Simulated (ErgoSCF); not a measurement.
# CH3Cl (SMILES CCl): BP86/pcseg-1

We compute the energy of CH3Cl. 

The results are computed with ErgoSCF 3.8.

1 further run of the same task is left out (set aside as unsound or not needed).

## 1. The structure to begin with

CH3Cl: 5 atoms, total charge 0, spin state singlet. As SMILES, `CCl`. The shape is that of a PBE0-D4/def2-TZVP optimisation.

Bond lengths: C1–Cl2 1.773 Å, C1–H3 1.087 Å, C1–H4 1.088 Å, C1–H5 1.088 Å. Angles: Cl2–C1–H3 108.7°, Cl2–C1–H4 108.7°, Cl2–C1–H5 108.6°, H3–C1–H4 110.3°, H3–C1–H5 110.3°, H4–C1–H5 110.3°.

## 2. The energy at BP86/pcseg-1

run.inp

```
# CH3Cl
set_nthreads("env")
scf.use_diagonalization = 1
scf.max_number_of_iterations = 120
tmpdir = "."
XC.radint = 1e-11
scf.output_mulliken_pop = 1
XC.angint = 41
basis = "pcseg-1"
XC.sparse_mode = 0
molecule_inline
C   -0.22846789   0.01889726   0.09694295
Cl   2.77676357  -0.54953236  -1.27084082
H   -0.53819400  -1.35191007   1.59625166
H   -1.66295899  -0.18349241  -1.36079178
H   -0.25284536   1.92695373   0.86001436
EOF
run "BP86"
```

The basis set pcseg-1 is read from a file made from the Basis Set Exchange's data (not shown).

Launch:

```bash
$ ergo run.inp
```

Q: Predict the results. Wanted: total energy; dipole moment.

**Answer.** As computed:

Level: BP86/pcseg-1.

```
     quantity          value
 total energy  -500.12918 Eh
dipole moment         2.00 D
```

What this shows: The measured dipole moment is 1.87 D (NIST CCCBDB); the computed value is 0.13 D (7 %) too high.

**Sources of the measured values.**

NIST CCCBDB quotes, for the gas: dipole moment 1.87 D.

Timing: the ErgoSCF run behind this (5 atoms in its input) needed 9.9 s of wall time on one thread of Arm Neoverse N1. The host was shared, so the time is rough.
